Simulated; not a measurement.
**SiNH3 (triplet): trial inputs and their diagnosis at distance N1–H4 along a hydrogen transfer = 1.328 Å**

2 inputs are run for SiNH3 (triplet) as typed; the log has to tell whether the result can be used and what must change.

Method: the settings change from run to run; program: unnamed code, Gaussian basis.

8 further runs of the same task are left out: 2 for a mislabelled method, 3 that didn't finish, 3 set aside as unsound or not needed.

## (1) What is computed

The geometry derives from fragments relaxed apart (PBE0/def2-TZVP) and kept rigid, so it is no stationary point. A hydrogen atom is moved between rigid fragments.

5 atoms, charge 0, spin multiplicity 3.

Atoms are counted from 1 here; the program's logs count them from 0.

Bond lengths: N1–H2 1.012 Å, N1–H3 1.012 Å, H4–Si5 1.493 Å. Angles: H2–N1–H3 107.1°.

## (2) Input 1

Contents of in.yaml:

```yaml
crystal:
  periodic: [false, false, false]
  atoms:
    - {symbol: N, position_ang: [-1.772507, -0.012635, -0.019666]}
    - {symbol: H, position_ang: [-2.069787, 0.955198, -0.019665]}
    - {symbol: H, position_ang: [-2.069786, -0.414934, 0.860594]}
    - {symbol: H, position_ang: [-0.444507, -0.012635, -0.019666]}
    - {symbol: Si, position_ang: [1.048493, -0.012634, -0.019666]}
basis:
  gaussian: {orbitals: "6-31G*"}
magnetization: {spin_polarized: false, initial_magnetization: 2}
hamiltonian: {xc: r2scan}
correlation: {method: sc_nevpt2, electrons: outside_noble_gas, active_space: {window: {electrons: 4, orbitals: 4}}}
```

The run is started by

```console
dft run in.yaml --threads 1 --pin off --events-out ev --progress --plain --max-ram 2393MiB
```

The program printed:

```text
Error: invalid value for `correlation.active_space`: it starts from restricted Hartree–Fock orbitals; set hamiltonian.xc: hf without magnetization.spin_polarized
```

Wall time 0.03 s (1 thread of Arm Neoverse V1, shared host).

**Diagnosis.** The run was refused. An active space is asked on a functional's orbitals. Cure: start from Hartree-Fock.

## (3) Input 2

Contents of in.yaml:

```yaml
crystal:
  periodic: [false, false, false]
  atoms:
    - {symbol: N, position_ang: [-1.772507, -0.012635, -0.019666]}
    - {symbol: H, position_ang: [-2.069787, 0.955198, -0.019665]}
    - {symbol: H, position_ang: [-2.069786, -0.414934, 0.860594]}
    - {symbol: H, position_ang: [-0.444507, -0.012635, -0.019666]}
    - {symbol: Si, position_ang: [1.048493, -0.012634, -0.019666]}
basis:
  gaussian: {orbitals: aug-cc-pVDZ}
magnetization: {spin_polarized: false, initial_magnetization: 2}
correlation: {active_space: {ras: {orbitals: [5, 2, 64], electrons: 12, max_holes: 2, max_particles: 2}, fixed_orbitals: true}}
output: {forces: true}
```

Same command.

The program printed:

```text
Functional definition: HF
  name "HF"
  cite "Fock, Z. Phys. 61, 126 (1930) doi:10.1007/BF01340294"
  parent pbe
  exchange = exact_x
  correlation = 0
759 factors; integrals over basis functions are off by at most 1.2e-3 eV
mean field evaluation 1: about -9382.5977 eV, gradient 3.6e1 eV
mean field evaluation 2: about -9382.5982 eV, gradient 3.6e1 eV
mean field evaluation 4: about -9386.5959 eV, gradient 2.6e0 eV
mean field evaluation 8: about -9386.6964 eV, gradient 2.5e-1 eV
mean field evaluation 16: about -9384.0716 eV, gradient 2.1e1 eV
mean field evaluation 32: about -9386.6303 eV, gradient 3.1e-5 eV
mean field evaluation 64: about -9386.6304 eV, gradient 2.6e-2 eV
mean field evaluation 96: about -9386.7011 eV, gradient 1.1e-2 eV
mean field -9386.70106444 eV, -344.9549015836 hartree, gradient 1.3e-6 eV, S^2 2.000000; 10 other end points of the search recorded, 0 dependent functions left out
reference -9386.70106444 eV, -344.9549015836 hartree; 13, 11 occupied and 64, 66 virtual orbitals, 759 factors
Error: with vectors over 447906 determinants and the model space of their search the run needs 2.64 GiB of the host's memory, and 2.33 GiB are given
refused for memory
```

It took 4.2 s on 1 thread of Arm Neoverse V1, shared host.

What is wrong: The program refused it for memory. The method needs more than --max-ram allows. Cure: a smaller space or basis, or more memory.

## (4) How the runs ended

```
input               level          ended                                                cause    time
    1  NEVPT2(4,4)/6-31G*        refused  an active space is asked on a functional's orbitals  0.03 s
    2    CISD/aug-cc-pVDZ  out of memory          the method needs more than --max-ram allows   4.2 s
```

1 refused, 1 out of memory.
